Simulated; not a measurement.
In PBE (plane waves, PAW), GePt in the orthorhombic phase (Pnma; Ge on 4c, Pt on 4c) relaxes to a = 5.836 Å, b = 3.752 Å, c = 6.164 Å. Its formation energy from the elements is -0.47 eV/atom, with no fitted shifts.

Electronic character: metallic (no gap).

Measured, for comparison: ΔH_f (eV/atom) -0.47 [room temperature; 298 K; as given in Amanda Wang, Ryan Kingsbury, Matthew McDermott et al., Scientific Reports (2021), doi:10.1038/s41598-021-94550-5] against -0.47. The calculation is for a static lattice.

The PBE relaxation kept the symmetry of its start. No spin polarisation was allowed. The references are the lowest solids computed at this level, not always the standard phases. Scalar-relativistic: spin–orbit coupling is off unless named, which matters more the heavier the elements.

Potentials: the later of the program's two PAW sets.
